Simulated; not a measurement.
# BH₃F (doublet): wB97M-V, B2PLYP, RPA-PBE over a scan of the distance B1–H4 along a hydrogen transfer, cc-pVDZ, part 2 of 3

Gaussian basis; cc-pVDZ, all electrons in the functionals, frozen cores in the correlation of double hybrids and RPA.

### Step 11. B2PLYP, 1.110 Å

Input file in.yaml:

```yaml
crystal:
  periodic: [false, false, false]
  atoms:
    - {symbol: B, position_ang: [-1.552226, 0.000000, 0.000000]}
    - {symbol: H, position_ang: [-2.148959, 1.033571, 0.000000]}
    - {symbol: H, position_ang: [-2.148959, -1.033571, 0.000000]}
    - {symbol: H, position_ang: [-0.442226, 0.000000, 0.000000]}
    - {symbol: F, position_ang: [1.134774, 0.000000, 0.000000]}
basis:
  gaussian: {orbitals: cc-pVDZ}
magnetization: {spin_polarized: true, initial_magnetization: 1}
hamiltonian: {xc: {name: B2PLYP}}
correlation: {electrons: outside_noble_gas}
```

Launch:

```bash
$ dft run in.yaml --threads 1 --pin off --events-out ev --progress --plain --max-ram 2393MiB
```

What it wrote, cut to the lines that bear on the results:

```text
Functional definition: B2PLYP
  name "B2PLYP"
  cite "Grimme, J. Chem. Phys. 124, 034108 (2006) doi:10.1063/1.2148954"
  cite "Becke, Phys. Rev. A 38, 3098 (1988) doi:10.1103/PhysRevA.38.3098"
  cite "Lee, Yang & Parr, Phys. Rev. B 37, 785 (1988) doi:10.1103/PhysRevB.37.785"
[...]
386 factors; integrals over basis functions are off by at most 1.1e-3 eV
[...]
mean field -3432.51216794 eV, -126.1424955317 hartree, gradient 3.4e-6 eV, S^2 0.755149; 4 other end points of the search recorded, 0 dependent functions left out
2 core orbitals not correlated: weight in the atoms' cores, before any rotation towards them, 1.000 or more for the frozen orbitals, at most 0.000 for the correlated occupied ones
reference -3432.51227544 eV, -126.1424994821 hartree; 7, 6 occupied and 34, 35 virtual orbitals, 386 factors
second order -7.98130671 eV of doubles, -0.00000000 eV of singles
Total energy: -3434.66722825 eV, -126.2216925373 hartree
```

It took 0.72 s on 1 thread of AMD EPYC 9R45, shared host.

From the report: ⟨S²⟩ of the determinant 0.755 (pure doublet: 0.75).

### Step 12. B2PLYP, 1.194 Å

Input file in.yaml:

```yaml
crystal:
  periodic: [false, false, false]
  atoms:
    - {symbol: B, position_ang: [-1.554788, 0.000000, 0.000000]}
    - {symbol: H, position_ang: [-2.151522, 1.033571, 0.000000]}
    - {symbol: H, position_ang: [-2.151522, -1.033571, 0.000000]}
    - {symbol: H, position_ang: [-0.361323, 0.000000, 0.000000]}
    - {symbol: F, position_ang: [1.132212, 0.000000, 0.000000]}
basis:
  gaussian: {orbitals: cc-pVDZ}
magnetization: {spin_polarized: true, initial_magnetization: 1}
hamiltonian: {xc: {name: B2PLYP}}
correlation: {electrons: outside_noble_gas}
```

The command is unchanged.

What it wrote, cut to the lines that bear on the results:

```text
Functional definition: B2PLYP
  name "B2PLYP"
  cite "Grimme, J. Chem. Phys. 124, 034108 (2006) doi:10.1063/1.2148954"
  cite "Becke, Phys. Rev. A 38, 3098 (1988) doi:10.1103/PhysRevA.38.3098"
  cite "Lee, Yang & Parr, Phys. Rev. B 37, 785 (1988) doi:10.1103/PhysRevB.37.785"
[...]
386 factors; integrals over basis functions are off by at most 1.2e-3 eV
[...]
mean field -3432.65073275 eV, -126.1475876944 hartree, gradient 6.6e-6 eV, S^2 0.757888; 4 other end points of the search recorded, 0 dependent functions left out
2 core orbitals not correlated: weight in the atoms' cores, before any rotation towards them, 1.000 or more for the frozen orbitals, at most 0.000 for the correlated occupied ones
reference -3432.65083960 eV, -126.1475916209 hartree; 7, 6 occupied and 34, 35 virtual orbitals, 386 factors
second order -8.20844773 eV of doubles, -0.00000000 eV of singles
Total energy: -3434.86712049 eV, -126.2290384413 hartree
```

Run time: 0.72 s. Hardware: 1 thread of AMD EPYC 9R45, shared host.

From the report: ⟨S²⟩ of the determinant 0.758 (pure doublet: 0.75).

### Step 13. B2PLYP, 1.278 Å

Input file in.yaml:

```yaml
crystal:
  periodic: [false, false, false]
  atoms:
    - {symbol: B, position_ang: [-1.557383, 0.000000, 0.000000]}
    - {symbol: H, position_ang: [-2.154117, 1.033571, 0.000000]}
    - {symbol: H, position_ang: [-2.154117, -1.033571, 0.000000]}
    - {symbol: H, position_ang: [-0.279383, 0.000000, 0.000000]}
    - {symbol: F, position_ang: [1.129617, 0.000000, 0.000000]}
basis:
  gaussian: {orbitals: cc-pVDZ}
magnetization: {spin_polarized: true, initial_magnetization: 1}
hamiltonian: {xc: {name: B2PLYP}}
correlation: {electrons: outside_noble_gas}
```

The command is unchanged.

What it wrote, cut to the lines that bear on the results:

```text
Functional definition: B2PLYP
  name "B2PLYP"
  cite "Grimme, J. Chem. Phys. 124, 034108 (2006) doi:10.1063/1.2148954"
  cite "Becke, Phys. Rev. A 38, 3098 (1988) doi:10.1103/PhysRevA.38.3098"
  cite "Lee, Yang & Parr, Phys. Rev. B 37, 785 (1988) doi:10.1103/PhysRevB.37.785"
[...]
386 factors; integrals over basis functions are off by at most 1.2e-3 eV
[...]
mean field -3432.66175287 eV, -126.1479926763 hartree, gradient 1.9e-6 eV, S^2 0.762018; 4 other end points of the search recorded, 0 dependent functions left out
2 core orbitals not correlated: weight in the atoms' cores, before any rotation towards them, 1.000 or more for the frozen orbitals, at most 0.000 for the correlated occupied ones
reference -3432.66185918 eV, -126.1479965831 hartree; 7, 6 occupied and 34, 35 virtual orbitals, 386 factors
second order -8.48420572 eV of doubles, -0.00000000 eV of singles
Total energy: -3434.95259472 eV, -126.2321795616 hartree
```

Wall time 0.69 s (1 thread of AMD EPYC 9R45, shared host).

From the report: ⟨S²⟩ of the determinant 0.762 (pure doublet: 0.75).

From 1.194 Å: -0.085 eV.

### Step 14. B2PLYP, 1.363 Å

Input file in.yaml:

```yaml
crystal:
  periodic: [false, false, false]
  atoms:
    - {symbol: B, position_ang: [-1.559993, 0.000000, 0.000000]}
    - {symbol: H, position_ang: [-2.156726, 1.033571, 0.000000]}
    - {symbol: H, position_ang: [-2.156726, -1.033571, 0.000000]}
    - {symbol: H, position_ang: [-0.196993, 0.000000, 0.000000]}
    - {symbol: F, position_ang: [1.127007, 0.000000, 0.000000]}
basis:
  gaussian: {orbitals: cc-pVDZ}
magnetization: {spin_polarized: true, initial_magnetization: 1}
hamiltonian: {xc: {name: B2PLYP}}
correlation: {electrons: outside_noble_gas}
```

Launched as before.

What it wrote, cut to the lines that bear on the results:

```text
Functional definition: B2PLYP
  name "B2PLYP"
  cite "Grimme, J. Chem. Phys. 124, 034108 (2006) doi:10.1063/1.2148954"
  cite "Becke, Phys. Rev. A 38, 3098 (1988) doi:10.1103/PhysRevA.38.3098"
  cite "Lee, Yang & Parr, Phys. Rev. B 37, 785 (1988) doi:10.1103/PhysRevB.37.785"
[...]
386 factors; integrals over basis functions are off by at most 1.2e-3 eV
[...]
mean field -3432.64408461 eV, -126.1473433796 hartree, gradient 1.8e-6 eV, S^2 0.766362; 0 other end points of the search recorded, 0 dependent functions left out
2 core orbitals not correlated: weight in the atoms' cores, before any rotation towards them, 1.000 or more for the frozen orbitals, at most 0.000 for the correlated occupied ones
reference -3432.64419050 eV, -126.1473472712 hartree; 7, 6 occupied and 34, 35 virtual orbitals, 386 factors
second order -8.77711931 eV of doubles, -0.00000000 eV of singles
Total energy: -3435.01401272 eV, -126.2344366313 hartree
```

Wall time 0.54 s (1 thread of AMD EPYC 9R45, shared host).

From the report: ⟨S²⟩ of the determinant 0.766 (pure doublet: 0.75).

From 1.194 Å: -0.147 eV.

### Step 15. B2PLYP, 1.448 Å

Input file in.yaml:

```yaml
crystal:
  periodic: [false, false, false]
  atoms:
    - {symbol: B, position_ang: [-1.562602, 0.000000, 0.000000]}
    - {symbol: H, position_ang: [-2.159335, 1.033571, 0.000000]}
    - {symbol: H, position_ang: [-2.159335, -1.033571, 0.000000]}
    - {symbol: H, position_ang: [-0.114602, 0.000000, 0.000000]}
    - {symbol: F, position_ang: [1.124398, 0.000000, 0.000000]}
basis:
  gaussian: {orbitals: cc-pVDZ}
magnetization: {spin_polarized: true, initial_magnetization: 1}
hamiltonian: {xc: {name: B2PLYP}}
correlation: {electrons: outside_noble_gas}
```

The command is unchanged.

What it wrote, cut to the lines that bear on the results:

```text
Functional definition: B2PLYP
  name "B2PLYP"
  cite "Grimme, J. Chem. Phys. 124, 034108 (2006) doi:10.1063/1.2148954"
  cite "Becke, Phys. Rev. A 38, 3098 (1988) doi:10.1103/PhysRevA.38.3098"
  cite "Lee, Yang & Parr, Phys. Rev. B 37, 785 (1988) doi:10.1103/PhysRevB.37.785"
[...]
386 factors; integrals over basis functions are off by at most 1.2e-3 eV
[...]
mean field -3432.68487971 eV, -126.1488425719 hartree, gradient 5.5e-6 eV, S^2 0.767402; 0 other end points of the search recorded, 0 dependent functions left out
2 core orbitals not correlated: weight in the atoms' cores, before any rotation towards them, 1.000 or more for the frozen orbitals, at most 0.000 for the correlated occupied ones
reference -3432.68498535 eV, -126.1488464542 hartree; 7, 6 occupied and 34, 35 virtual orbitals, 386 factors
second order -9.01980590 eV of doubles, -0.00000000 eV of singles
Total energy: -3435.12033294 eV, -126.2383438275 hartree
```

It took 0.48 s on 1 thread of AMD EPYC 9R45, shared host.

From the report: ⟨S²⟩ of the determinant 0.767 (pure doublet: 0.75).

From 1.194 Å: -0.253 eV.

### Step 16. B2PLYP, 1.533 Å

Input file in.yaml:

```yaml
crystal:
  periodic: [false, false, false]
  atoms:
    - {symbol: B, position_ang: [-1.565212, 0.000000, 0.000000]}
    - {symbol: H, position_ang: [-2.161945, 1.033571, 0.000000]}
    - {symbol: H, position_ang: [-2.161945, -1.033571, 0.000000]}
    - {symbol: H, position_ang: [-0.032212, 0.000000, 0.000000]}
    - {symbol: F, position_ang: [1.121788, 0.000000, 0.000000]}
basis:
  gaussian: {orbitals: cc-pVDZ}
magnetization: {spin_polarized: true, initial_magnetization: 1}
hamiltonian: {xc: {name: B2PLYP}}
correlation: {electrons: outside_noble_gas}
```

Launched as before.

What it wrote, cut to the lines that bear on the results:

```text
Functional definition: B2PLYP
  name "B2PLYP"
  cite "Grimme, J. Chem. Phys. 124, 034108 (2006) doi:10.1063/1.2148954"
  cite "Becke, Phys. Rev. A 38, 3098 (1988) doi:10.1103/PhysRevA.38.3098"
  cite "Lee, Yang & Parr, Phys. Rev. B 37, 785 (1988) doi:10.1103/PhysRevB.37.785"
[...]
387 factors; integrals over basis functions are off by at most 1.6e-3 eV
[...]
mean field -3432.83164772 eV, -126.1542361969 hartree, gradient 3.0e-6 eV, S^2 0.763253; 0 other end points of the search recorded, 0 dependent functions left out
2 core orbitals not correlated: weight in the atoms' cores, before any rotation towards them, 1.000 or more for the frozen orbitals, at most 0.000 for the correlated occupied ones
reference -3432.83175336 eV, -126.1542400789 hartree; 7, 6 occupied and 34, 35 virtual orbitals, 387 factors
second order -9.13354867 eV of doubles, -0.00000000 eV of singles
Total energy: -3435.29781150 eV, -126.2448660441 hartree
```

It took 0.45 s on 1 thread of AMD EPYC 9R45, shared host.

From the report: ⟨S²⟩ of the determinant 0.763 (pure doublet: 0.75).

From 1.194 Å: -0.431 eV.

### Step 17. B2PLYP, 1.617 Å

Input file in.yaml:

```yaml
crystal:
  periodic: [false, false, false]
  atoms:
    - {symbol: B, position_ang: [-1.567790, 0.000000, 0.000000]}
    - {symbol: H, position_ang: [-2.164524, 1.033571, 0.000000]}
    - {symbol: H, position_ang: [-2.164524, -1.033571, 0.000000]}
    - {symbol: H, position_ang: [0.049210, 0.000000, 0.000000]}
    - {symbol: F, position_ang: [1.119210, 0.000000, 0.000000]}
basis:
  gaussian: {orbitals: cc-pVDZ}
magnetization: {spin_polarized: true, initial_magnetization: 1}
hamiltonian: {xc: {name: B2PLYP}}
correlation: {electrons: outside_noble_gas}
```

Launched as before.

What it wrote, cut to the lines that bear on the results:

```text
Functional definition: B2PLYP
  name "B2PLYP"
  cite "Grimme, J. Chem. Phys. 124, 034108 (2006) doi:10.1063/1.2148954"
  cite "Becke, Phys. Rev. A 38, 3098 (1988) doi:10.1103/PhysRevA.38.3098"
  cite "Lee, Yang & Parr, Phys. Rev. B 37, 785 (1988) doi:10.1103/PhysRevB.37.785"
[...]
388 factors; integrals over basis functions are off by at most 1.7e-3 eV
[...]
mean field -3433.05632463 eV, -126.1624929209 hartree, gradient 2.4e-6 eV, S^2 0.757769; 0 other end points of the search recorded, 0 dependent functions left out
2 core orbitals not correlated: weight in the atoms' cores, before any rotation towards them, 1.000 or more for the frozen orbitals, at most 0.000 for the correlated occupied ones
reference -3433.05643051 eV, -126.1624968122 hartree; 7, 6 occupied and 34, 35 virtual orbitals, 388 factors
second order -9.10033605 eV of doubles, -0.00000000 eV of singles
Total energy: -3435.51352125 eV, -126.2527932312 hartree
```

It took 0.45 s on 1 thread of AMD EPYC 9R45, shared host.

From the report: ⟨S²⟩ of the determinant 0.758 (pure doublet: 0.75).

From 1.194 Å: -0.646 eV.

### Step 18. B2PLYP, 1.702 Å

Input file in.yaml:

```yaml
crystal:
  periodic: [false, false, false]
  atoms:
    - {symbol: B, position_ang: [-1.570400, 0.000000, 0.000000]}
    - {symbol: H, position_ang: [-2.167133, 1.033571, 0.000000]}
    - {symbol: H, position_ang: [-2.167133, -1.033571, 0.000000]}
    - {symbol: H, position_ang: [0.131600, 0.000000, 0.000000]}
    - {symbol: F, position_ang: [1.116600, 0.000000, 0.000000]}
basis:
  gaussian: {orbitals: cc-pVDZ}
magnetization: {spin_polarized: true, initial_magnetization: 1}
hamiltonian: {xc: {name: B2PLYP}}
correlation: {electrons: outside_noble_gas}
```

Same command.

What it wrote, cut to the lines that bear on the results:

```text
Functional definition: B2PLYP
  name "B2PLYP"
  cite "Grimme, J. Chem. Phys. 124, 034108 (2006) doi:10.1063/1.2148954"
  cite "Becke, Phys. Rev. A 38, 3098 (1988) doi:10.1103/PhysRevA.38.3098"
  cite "Lee, Yang & Parr, Phys. Rev. B 37, 785 (1988) doi:10.1103/PhysRevB.37.785"
[...]
388 factors; integrals over basis functions are off by at most 1.7e-3 eV
[...]
mean field -3433.26422917 eV, -126.1701332719 hartree, gradient 3.1e-6 eV, S^2 0.754230; 0 other end points of the search recorded, 0 dependent functions left out
2 core orbitals not correlated: weight in the atoms' cores, before any rotation towards them, 1.000 or more for the frozen orbitals, at most 0.000 for the correlated occupied ones
reference -3433.26433556 eV, -126.1701371817 hartree; 7, 6 occupied and 34, 35 virtual orbitals, 388 factors
second order -8.97203382 eV of doubles, -0.00000000 eV of singles
Total energy: -3435.68678469 eV, -126.2591605453 hartree
```

Run time: 0.45 s. Hardware: 1 thread of AMD EPYC 9R45, shared host.

From the report: ⟨S²⟩ of the determinant 0.754 (pure doublet: 0.75).

From 1.194 Å: -0.820 eV.

### Step 19. B2PLYP, 1.787 Å

Input file in.yaml:

```yaml
crystal:
  periodic: [false, false, false]
  atoms:
    - {symbol: B, position_ang: [-1.573009, 0.000000, 0.000000]}
    - {symbol: H, position_ang: [-2.169742, 1.033571, 0.000000]}
    - {symbol: H, position_ang: [-2.169742, -1.033571, 0.000000]}
    - {symbol: H, position_ang: [0.213991, 0.000000, 0.000000]}
    - {symbol: F, position_ang: [1.113991, 0.000000, 0.000000]}
basis:
  gaussian: {orbitals: cc-pVDZ}
magnetization: {spin_polarized: true, initial_magnetization: 1}
hamiltonian: {xc: {name: B2PLYP}}
correlation: {electrons: outside_noble_gas}
```

Launched as before.

What it wrote, cut to the lines that bear on the results:

```text
Functional definition: B2PLYP
  name "B2PLYP"
  cite "Grimme, J. Chem. Phys. 124, 034108 (2006) doi:10.1063/1.2148954"
  cite "Becke, Phys. Rev. A 38, 3098 (1988) doi:10.1103/PhysRevA.38.3098"
  cite "Lee, Yang & Parr, Phys. Rev. B 37, 785 (1988) doi:10.1103/PhysRevB.37.785"
[...]
390 factors; integrals over basis functions are off by at most 1.2e-3 eV
[...]
mean field -3433.28276752 eV, -126.1708145436 hartree, gradient 8.0e-6 eV, S^2 0.752638; 0 other end points of the search recorded, 0 dependent functions left out
2 core orbitals not correlated: weight in the atoms' cores, before any rotation towards them, 1.000 or more for the frozen orbitals, at most 0.000 for the correlated occupied ones
reference -3433.28287474 eV, -126.1708184841 hartree; 7, 6 occupied and 34, 35 virtual orbitals, 390 factors
second order -8.80347099 eV of doubles, -0.00000000 eV of singles
Total energy: -3435.65981191 eV, -126.2581693138 hartree
```

Run time: 0.45 s. Hardware: 1 thread of AMD EPYC 9R45, shared host.

From the report: ⟨S²⟩ of the determinant 0.753 (pure doublet: 0.75).

From 1.194 Å: -0.793 eV.

### Step 20. RPA-PBE, 1.110 Å

Input file in.yaml:

```yaml
crystal:
  periodic: [false, false, false]
  atoms:
    - {symbol: B, position_ang: [-1.552226, 0.000000, 0.000000]}
    - {symbol: H, position_ang: [-2.148959, 1.033571, 0.000000]}
    - {symbol: H, position_ang: [-2.148959, -1.033571, 0.000000]}
    - {symbol: H, position_ang: [-0.442226, 0.000000, 0.000000]}
    - {symbol: F, position_ang: [1.134774, 0.000000, 0.000000]}
basis:
  gaussian: {orbitals: cc-pVDZ}
magnetization: {spin_polarized: true, initial_magnetization: 1}
hamiltonian: {xc: {name: PBE}}
correlation: {method: rpa, electrons: outside_noble_gas}
```

Same command.

What it wrote, cut to the lines that bear on the results:

```text
Functional definition: PBE
  name "PBE"
  cite "Perdew, Burke & Ernzerhof, Phys. Rev. Lett. 77, 3865 (1996) doi:10.1103/PhysRevLett.77.3865"
  parent pbe
[...]
386 factors; integrals over basis functions are off by at most 1.1e-3 eV
[...]
mean field -3433.57862859 eV, -126.1816872376 hartree, gradient 2.3e-6 eV, S^2 0.751646; 9 other end points of the search recorded, 0 dependent functions left out
2 core orbitals not correlated: weight in the atoms' cores, before any rotation towards them, 1.000 or more for the frozen orbitals, at most 0.000 for the correlated occupied ones
reference -3420.66342171 eV, -125.7070621390 hartree; 7, 6 occupied and 34, 35 virtual orbitals, 386 factors
Total energy: -3433.44365832 eV, -126.1767271717 hartree
```

Wall time 1.6 s (1 thread of AMD EPYC 9R45, shared host).

From the report: ⟨S²⟩ of the determinant 0.752 (pure doublet: 0.75).

### Step 21. RPA-PBE, 1.194 Å

Input file in.yaml:

```yaml
crystal:
  periodic: [false, false, false]
  atoms:
    - {symbol: B, position_ang: [-1.554788, 0.000000, 0.000000]}
    - {symbol: H, position_ang: [-2.151522, 1.033571, 0.000000]}
    - {symbol: H, position_ang: [-2.151522, -1.033571, 0.000000]}
    - {symbol: H, position_ang: [-0.361323, 0.000000, 0.000000]}
    - {symbol: F, position_ang: [1.132212, 0.000000, 0.000000]}
basis:
  gaussian: {orbitals: cc-pVDZ}
magnetization: {spin_polarized: true, initial_magnetization: 1}
hamiltonian: {xc: {name: PBE}}
correlation: {method: rpa, electrons: outside_noble_gas}
```

Launched as before.

What it wrote, cut to the lines that bear on the results:

```text
Functional definition: PBE
  name "PBE"
  cite "Perdew, Burke & Ernzerhof, Phys. Rev. Lett. 77, 3865 (1996) doi:10.1103/PhysRevLett.77.3865"
  parent pbe
[...]
386 factors; integrals over basis functions are off by at most 1.2e-3 eV
[...]
mean field -3433.86796128 eV, -126.1923200177 hartree, gradient 9.7e-6 eV, S^2 0.751959; 10 other end points of the search recorded, 0 dependent functions left out
2 core orbitals not correlated: weight in the atoms' cores, before any rotation towards them, 1.000 or more for the frozen orbitals, at most 0.000 for the correlated occupied ones
reference -3420.74535459 eV, -125.7100731166 hartree; 7, 6 occupied and 34, 35 virtual orbitals, 386 factors
Total energy: -3433.65242105 eV, -126.1843990602 hartree
```

Wall time 1.9 s (1 thread of AMD EPYC 9R45, shared host).

From the report: ⟨S²⟩ of the determinant 0.752 (pure doublet: 0.75).

### Step 22. RPA-PBE, 1.278 Å

Input file in.yaml:

```yaml
crystal:
  periodic: [false, false, false]
  atoms:
    - {symbol: B, position_ang: [-1.557383, 0.000000, 0.000000]}
    - {symbol: H, position_ang: [-2.154117, 1.033571, 0.000000]}
    - {symbol: H, position_ang: [-2.154117, -1.033571, 0.000000]}
    - {symbol: H, position_ang: [-0.279383, 0.000000, 0.000000]}
    - {symbol: F, position_ang: [1.129617, 0.000000, 0.000000]}
basis:
  gaussian: {orbitals: cc-pVDZ}
magnetization: {spin_polarized: true, initial_magnetization: 1}
hamiltonian: {xc: {name: PBE}}
correlation: {method: rpa, electrons: outside_noble_gas}
```

Launched as before.

What it wrote, cut to the lines that bear on the results:

```text
Functional definition: PBE
  name "PBE"
  cite "Perdew, Burke & Ernzerhof, Phys. Rev. Lett. 77, 3865 (1996) doi:10.1103/PhysRevLett.77.3865"
  parent pbe
[...]
386 factors; integrals over basis functions are off by at most 1.2e-3 eV
[...]
mean field -3434.02763213 eV, -126.1981878133 hartree, gradient 2.8e-6 eV, S^2 0.752326; 6 other end points of the search recorded, 0 dependent functions left out
2 core orbitals not correlated: weight in the atoms' cores, before any rotation towards them, 1.000 or more for the frozen orbitals, at most 0.000 for the correlated occupied ones
reference -3420.71367192 eV, -125.7089088000 hartree; 7, 6 occupied and 34, 35 virtual orbitals, 386 factors
Total energy: -3433.72888782 eV, -126.1872091625 hartree
```

Wall time 1.3 s (1 thread of AMD EPYC 9R45, shared host).

From the report: ⟨S²⟩ of the determinant 0.752 (pure doublet: 0.75).

From 1.194 Å: -0.076 eV.

### Step 23. RPA-PBE, 1.363 Å

Input file in.yaml:

```yaml
crystal:
  periodic: [false, false, false]
  atoms:
    - {symbol: B, position_ang: [-1.559993, 0.000000, 0.000000]}
    - {symbol: H, position_ang: [-2.156726, 1.033571, 0.000000]}
    - {symbol: H, position_ang: [-2.156726, -1.033571, 0.000000]}
    - {symbol: H, position_ang: [-0.196993, 0.000000, 0.000000]}
    - {symbol: F, position_ang: [1.127007, 0.000000, 0.000000]}
basis:
  gaussian: {orbitals: cc-pVDZ}
magnetization: {spin_polarized: true, initial_magnetization: 1}
hamiltonian: {xc: {name: PBE}}
correlation: {method: rpa, electrons: outside_noble_gas}
```

Same command.

What it wrote, cut to the lines that bear on the results:

```text
Functional definition: PBE
  name "PBE"
  cite "Perdew, Burke & Ernzerhof, Phys. Rev. Lett. 77, 3865 (1996) doi:10.1103/PhysRevLett.77.3865"
  parent pbe
[...]
386 factors; integrals over basis functions are off by at most 1.2e-3 eV
[...]
mean field -3434.13159776 eV, -126.2020084796 hartree, gradient 5.4e-6 eV, S^2 0.752636; 6 other end points of the search recorded, 0 dependent functions left out
2 core orbitals not correlated: weight in the atoms' cores, before any rotation towards them, 1.000 or more for the frozen orbitals, at most 0.000 for the correlated occupied ones
reference -3420.67901753 eV, -125.7076352747 hartree; 7, 6 occupied and 34, 35 virtual orbitals, 386 factors
Total energy: -3433.75910226 eV, -126.1883195226 hartree
```

It took 1.5 s on 1 thread of AMD EPYC 9R45, shared host.

From the report: ⟨S²⟩ of the determinant 0.753 (pure doublet: 0.75).

From 1.194 Å: -0.107 eV.

(Continued in part 3 of 3.)
